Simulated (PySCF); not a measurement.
PySCF input (TPSSh/def2-TZVPD):

```python
from pyscf import gto, scf, dft

mol = gto.M(
    atom='''
    B    -0.00000000   -0.00000000   -0.20551333
    H     0.00000000    0.00000000    1.02756663
    ''',
    basis='def2-tzvpd',
    charge=0,
    spin=0,
    verbose=4,
)

mf = dft.RKS(mol, xc='tpssh').density_fit(auxbasis='def2-universal-jkfit')
mf.grids.level = 3
mf.conv_tol = 1e-9
mf.max_cycle = 100
mf.max_memory = 1500
mf.kernel()
if not mf.converged:
    mf = mf.newton()
    mf.kernel(mf.make_rdm1())
mf.analyze()
```

Output:

```
PySCF version 2.14.0

[INPUT] verbose = 4
[INPUT] num. atoms = 2
[INPUT] num. electrons = 6
[INPUT] charge = 0
[INPUT] spin (= nelec alpha-beta = 2S) = 0
[INPUT] symmetry False subgroup None
[INPUT] Mole.unit = angstrom
[INPUT] Symbol           X                Y                Z      unit          X                Y                Z       unit  Magmom
[INPUT]  1 B      0.000000000000   0.000000000000  -0.205513330000 AA    0.000000000000   0.000000000000  -0.388363908647 Bohr   0.0
[INPUT]  2 H      0.000000000000   0.000000000000   1.027566630000 AA    0.000000000000   0.000000000000   1.941819505442 Bohr   0.0

nuclear repulsion = 2.1457538362719
number of shells = 18
number of NR pGTOs = 63
number of NR cGTOs = 46
basis = def2-tzvpd
ecp = {}

******** <class 'pyscf.df.df_jk.DFRKS'> ********
method = DFRKS
initial guess = minao
damping factor = 0
level_shift factor = 0
DIIS = <class 'pyscf.scf.diis.CDIIS'>
diis_start_cycle = 1
diis_space = 8
diis_damp = 0
SCF conv_tol = 1e-09
SCF conv_tol_grad = None
SCF max_cycles = 100
direct_scf = False
XC library pyscf.dft.libxc version 7.1.2
    S. Lehtola, C. Steigemann, M. J. T. Oliveira, and M. A. L. Marques,  SoftwareX 7, 1–5 (2018)
XC functionals = tpssh
    V. N. Staroverov, G. E. Scuseria, J. Tao, and J. P. Perdew,  J. Chem. Phys. 119, 12129 (2003)
radial grids:
    Treutler-Ahlrichs [JCP 102, 346 (1995); DOI:10.1063/1.469408] (M4) radial grids

becke partition: Becke, JCP 88, 2547 (1988); DOI:10.1063/1.454033
pruning grids: <function nwchem_prune>
grids dens level: 3
symmetrized grids: False
atomic radii adjust function: <function treutler_atomic_radii_adjust>
small_rho_cutoff = 0
Set gradient conv threshold to 3.16228e-05
Initial guess from minao.
tot grids = 23856
******** <class 'pyscf.df.df.DF'> ********
auxbasis = def2-universal-jkfit
init E= -25.1915276221449
  HOMO = -0.218034927738231  LUMO = -0.106108913231985  gap/eV = 3.04566
cycle= 1 E= -25.2961909565093  delta_E= -0.105  |g|= 0.102  |ddm|= 0.766
  HOMO = -0.229262255469365  LUMO = -0.10762216992097  gap/eV = 3.31000
cycle= 2 E= -25.2989619571368  delta_E= -0.00277  |g|= 0.0284  |ddm|= 0.134
  HOMO = -0.222082849939033  LUMO = -0.0978523185734039  gap/eV = 3.38048
cycle= 3 E= -25.2992651935193  delta_E= -0.000303  |g|= 0.00791  |ddm|= 0.0421
  HOMO = -0.225883769145153  LUMO = -0.100750991663747  gap/eV = 3.40504
cycle= 4 E= -25.2992928251161  delta_E= -2.76e-05  |g|= 0.000666  |ddm|= 0.0111
  HOMO = -0.225563527749713  LUMO = -0.100529828535598  gap/eV = 3.40234
cycle= 5 E= -25.2992930211201  delta_E= -1.96e-07  |g|= 3.51e-05  |ddm|= 0.001
  HOMO = -0.225547976204471  LUMO = -0.100513702615238  gap/eV = 3.40236
cycle= 6 E= -25.2992930216324  delta_E= -5.12e-10  |g|= 6.99e-06  |ddm|= 0.00011
  HOMO = -0.225551183923081  LUMO = -0.1005173819391  gap/eV = 3.40234
Extra cycle  E= -25.2992930216538  delta_E= -2.14e-11  |g|= 2.1e-06  |ddm|= 1.42e-05
converged SCF energy = -25.2992930216538
**** SCF Summaries ****
Total Energy =                         -25.299293021653838
Nuclear Repulsion Energy =               2.145753836271900
One-electron Energy =                  -37.242025867150275
Two-electron Energy =                    9.796979009224536
Two-electron Coulomb Energy =           14.101042529968097
DFT Exchange-Correlation Energy =       -4.304063520743562
HOMO-LUMO gap [eV] =                     3.402343051334326
**** MO energy ****
MO #1   energy= -6.78535842193535  occ= 2
MO #2   energy= -0.472369725543567 occ= 2
MO #3   energy= -0.225551183923081 occ= 2
MO #4   energy= -0.1005173819391   occ= 0
MO #5   energy= -0.100517381939096 occ= 0
MO #6   energy= 0.0138818044930389 occ= 0
MO #7   energy= 0.0835704167486337 occ= 0
MO #8   energy= 0.111789210211131  occ= 0
MO #9   energy= 0.121075672062014  occ= 0
MO #10  energy= 0.121075672062022  occ= 0
MO #11  energy= 0.128209286183394  occ= 0
MO #12  energy= 0.128209340857463  occ= 0
MO #13  energy= 0.148803632669824  occ= 0
MO #14  energy= 0.148803632669837  occ= 0
MO #15  energy= 0.200387233372995  occ= 0
MO #16  energy= 0.247203824861893  occ= 0
MO #17  energy= 0.287070744686854  occ= 0
MO #18  energy= 0.287070744686859  occ= 0
MO #19  energy= 0.350737146905574  occ= 0
MO #20  energy= 0.487073563852313  occ= 0
MO #21  energy= 0.517499827311674  occ= 0
MO #22  energy= 0.51750002603837   occ= 0
MO #23  energy= 0.534007073049871  occ= 0
MO #24  energy= 0.534007073049872  occ= 0
MO #25  energy= 0.748444175623739  occ= 0
MO #26  energy= 0.906215496363543  occ= 0
MO #27  energy= 0.906215496363551  occ= 0
MO #28  energy= 0.906882783393186  occ= 0
MO #29  energy= 1.11942997081617   occ= 0
MO #30  energy= 1.55354838955667   occ= 0
MO #31  energy= 1.55354838955669   occ= 0
MO #32  energy= 1.70476202386384   occ= 0
MO #33  energy= 1.70476202386385   occ= 0
MO #34  energy= 1.70971309291775   occ= 0
MO #35  energy= 1.70971529893444   occ= 0
MO #36  energy= 1.78063200372007   occ= 0
MO #37  energy= 1.89136592401684   occ= 0
MO #38  energy= 1.89136879779134   occ= 0
MO #39  energy= 1.93348460341501   occ= 0
MO #40  energy= 1.93348460341503   occ= 0
MO #41  energy= 2.04551926111825   occ= 0
MO #42  energy= 2.36567593027562   occ= 0
MO #43  energy= 2.36567593027562   occ= 0
MO #44  energy= 2.98349264867319   occ= 0
MO #45  energy= 3.19321490371514   occ= 0
MO #46  energy= 13.6265773125838   occ= 0
 ** Mulliken pop on meta-lowdin orthogonal AOs  **
 ** Mulliken pop  **
pop of  0 B 1s            1.99992
pop of  0 B 2s            1.74146
pop of  0 B 3s            0.01526
pop of  0 B 4s            0.00036
pop of  0 B 5s            0.00008
pop of  0 B 6s            0.00008
pop of  0 B 2px           0.00000
pop of  0 B 2py           0.00000
pop of  0 B 2pz           1.21905
pop of  0 B 3px           0.00000
pop of  0 B 3py           0.00000
pop of  0 B 3pz           0.00616
pop of  0 B 4px           0.00000
pop of  0 B 4py           0.00000
pop of  0 B 4pz           0.00106
pop of  0 B 3dxy          0.00000
pop of  0 B 3dyz          0.00000
pop of  0 B 3dz^2         0.00808
pop of  0 B 3dxz          0.00000
pop of  0 B 3dx2-y2       0.00000
pop of  0 B 4dxy          0.00000
pop of  0 B 4dyz          0.00000
pop of  0 B 4dz^2         0.00026
pop of  0 B 4dxz          0.00000
pop of  0 B 4dx2-y2       0.00000
pop of  0 B 5dxy          0.00000
pop of  0 B 5dyz          0.00000
pop of  0 B 5dz^2         0.00062
pop of  0 B 5dxz          0.00000
pop of  0 B 5dx2-y2       0.00000
pop of  0 B 4f-3          0.00000
pop of  0 B 4f-2          0.00000
pop of  0 B 4f-1          0.00000
pop of  0 B 4f+0          0.00036
pop of  0 B 4f+1          0.00000
pop of  0 B 4f+2          0.00000
pop of  0 B 4f+3          0.00000
pop of  1 H 1s            0.99459
pop of  1 H 2s            0.00800
pop of  1 H 3s            0.00104
pop of  1 H 2px           0.00000
pop of  1 H 2py           0.00000
pop of  1 H 2pz           0.00192
pop of  1 H 3px           0.00000
pop of  1 H 3py           0.00000
pop of  1 H 3pz           0.00170
 ** Mulliken atomic charges  **
charge of    0B =      0.00726
charge of    1H =     -0.00726
Dipole moment(X, Y, Z, Debye):  0.00000, -0.00000,  1.59896
```
